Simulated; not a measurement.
**BeTe, first-principles data**

BeTe:
```yaml
crystal:
  lattice:
    - [0.00000, 2.77722, 2.77722]
    - [2.77722, 0.00000, 2.77722]
    - [2.77722, 2.77722, 0.00000]
  atoms:
    - { symbol: Be, position: [0.00000, 0.00000, 0.00000] }
    - { symbol: Te, position: [0.25000, 0.25000, 0.25000] }
```

Space group F-43m (No. 216), zinc blende; conventional cell a = 5.554 Å, b = 5.554 Å, c = 5.554 Å, α = 90.00°, β = 90.00°, γ = 90.00°.

Method: LDA (plane waves, PAW). Structure relaxed to zero pressure with the same functional. Other levels are named where they apply.

Cell and energy:

```json
{
  "volume_per_atom": "21.42 Å³",
  "density": "5.30 g/cm³",
  "Formation energy from the elements (no fitted shifts)": "-0.36 eV/atom"
}
```

Electronic structure:

```json
{
 "band_gap": "1.79 eV (indirect)",
 "valence_band_maximum": "at Γ",
 "conduction_band_minimum": "at X (3 equivalent valleys)",
 "smallest_direct_gap_on_the_standard_path": "3.59 eV",
 "electron_effective_mass": "0.25, 0.25, 1.3 mₑ (principal values)",
 "Hole effective mass, band 1 of 3 at the edge": "0.32 along [100], 2.6 along [110], 0.78 along [111] (mₑ)",
 "Hole effective mass, band 2 of 3 at the edge": "0.32 along [100], 0.32 along [110], 0.78 along [111] (mₑ)",
 "Hole effective mass, band 3 of 3 at the edge": "0.20 along [100], 0.13 along [110], 0.12 along [111] (mₑ)"
}
```

Mechanics:

```json
{
  "Bulk modulus (Birch–Murnaghan fit)": "63.7 GPa",
  "Pressure derivative B′": "4.0",
  "Elastic constants (relaxed ions, GPa)": "C11 = 106, C12 = 42.8, C44 = 53.3",
  "mechanical_stability": "stable (all eigenvalues of C positive)",
  "hill_bulk_and_shear_moduli": "63.8 and 43.1 GPa",
  "Young's modulus": "106 GPa",
  "Poisson's ratio": "0.22",
  "debye_temperature_from_the_elastic_constants": "339 K",
  "Piezoelectric stress constants (proper, relaxed ions, C/m²)": "e14 = e25 = e36 = -0.17"
}
```

Phonons:

```json
{
 "Highest zone-centre frequency (without LO–TO term)": "59.6 meV",
 "zone_centre_stability": "no imaginary mode at Γ"
}
```

Measured values beside these (the calculation is for a static lattice, so differences also hold thermal and zero-point effects unless the basis says static lattice):

| quantity | measured | LDA | basis and source |
|---|---|---|---|
| gap (eV) | 2.80 | 1.79 (no spin–orbit coupling) | temperature not stated; as given in arXiv:1807.05623 |
| a (Å) | 5.626 | 5.554 | temperature not stated; as given in Fabio Bernardini, Maria Peressi, Vincenzo Fiorentini, Physical review. B, Condensed matter (2000), arXiv:cond-mat/0007180 |
| B₀ (GPa) | 67.0 | 63.7 | room temperature; as given in arXiv:2303.01780 |

The cell was relaxed with LDA under the symmetry of its start. Signs of piezoelectric constants follow the polarity of the cell as given. The references are the lowest solids computed at this level, not always the standard phases. Scalar-relativistic: spin–orbit coupling is off unless named, which matters more the heavier the elements.

Potentials: the earlier of the program's two PAW sets. The files were generated under PBE; for other functionals the program regenerates the frozen cores, and for LDA and PBEsol the local potential too.
